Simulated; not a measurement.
## GeO2: computed property card

GeO₂:
```
GeO2
1.0
    4.48802     0.00000     0.00000
    0.00000     4.48802     0.00000
    0.00000     0.00000     2.90546
Ge O
2 4
Cartesian
  2.24401   2.24401   1.45273
  0.00000   0.00000   0.00000
  3.10961   3.10961   0.00000
  1.37841   1.37841   0.00000
  3.62242   0.86560   1.45273
  0.86560   3.62242   1.45273
```

Space group P4_2/mnm (No. 136), rutile; conventional cell a = b = 4.488 Å, c = 2.905 Å, α = β = γ = 90.00°.

Method: the unnamed program at the PBE level (PAW). Structure relaxed to zero pressure with the same functional. Other levels are named where they apply.

**Cell and energy**

```json
{
 "volume_per_atom": "9.75 Å³",
 "density": "5.94 g/cm³",
 "Formation energy from the elements (no fitted shifts)": "-1.56 eV/atom"
}
```

**Electronic structure**

```json
{
 "band_gap": "1.22 eV (direct)",
 "valence_band_maximum": "at Γ",
 "conduction_band_minimum": "at Γ",
 "electron_effective_mass": "0.19, 0.22, 0.22 mₑ (principal values)",
 "Electron effective mass with spin–orbit coupling": "0.19, 0.22, 0.22 mₑ (principal values)",
 "hole_effective_mass": "1.2, 1.2, 1.9 mₑ (principal values)",
 "Hole effective mass with spin–orbit coupling": "1.2, 1.2, 1.9 mₑ (principal values)",
 "Gap with spin–orbit coupling": "1.22 eV"
}
```

**Mechanics**

```json
{
 "Bulk modulus (Birch–Murnaghan fit)": "188 GPa",
 "Pressure derivative B′": "6.7"
}
```

Measured values beside these (the calculation is for a static lattice, so differences also hold thermal and zero-point effects unless the basis says static lattice):

| quantity | measured | PBE | basis and source |
|---|---|---|---|
| gap (eV) | 4.68 | 1.22 (1.22 with spin–orbit coupling) | direct (forbidden), UV absorption; temperature not stated; as given in Kelsey A. Mengle, Sieun Chae, Emmanouil Kioupakis, Journal of Applied Physics (2019), arXiv:1905.10301 |
| a (Å) | 4.397 | 4.488 | temperature not stated; as given in Shoichiro Saito, Tomoya Ono, Japanese Journal of Applied Physics (2011), arXiv:1008.4998 |
| c (Å) | 2.862 | 2.905 | room temperature; as given in Zenji Hiroi, Progress in Solid State Chemistry (2015), arXiv:1503.02262 |

The PBE relaxation kept the symmetry of its start. The references are the lowest solids computed at this level, not always the standard phases (solids in place of the gases). Spin–orbit coupling is left out wherever it is not named.

Potentials: the earlier of the program's two PAW sets.
